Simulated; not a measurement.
In LDA in a plane-wave PAW code, Au in the fcc (Cu type) structure (Fm-3m) relaxes to a = 4.046 Å. Au has 12 nearest neighbours from 2.86 Å (cuboctahedral).

Electronic character: metallic (no gap).

The bulk modulus is 193 GPa. The relaxed-ion elastic constants in GPa are C11 = 214, C12 = 186, C44 = 37.6. The elastic constants imply a Debye temperature near 151 K.

Measured, for comparison: a (Å) 4.062 [static lattice; 0 K; as given in Daniel Mejia-Rodriguez, S. B. Trickey, Physical review. B. (2018), arXiv:1807.09216] against 4.046; B₀ (GPa) 182 [static lattice; 0 K; as given in Daniel Mejia-Rodriguez, S. B. Trickey, Physical review. B. (2018), arXiv:1807.09216] against 193; C11 (GPa) 202 [0 K or low temperature; 0 K; as given in Cristiano Malica, Andrea Dal Corso, Journal of Physics Condensed Matter (2021), arXiv:2109.00459] against 214. The calculation is for a static lattice.

The LDA relaxation kept the symmetry of its start. As this level gives no gap, shear constants depend on the k-mesh and smearing (Fermi–Dirac, 0.1 eV here). Spin–orbit coupling is left out wherever it is not named.

Potentials: the later of the program's two PAW sets.
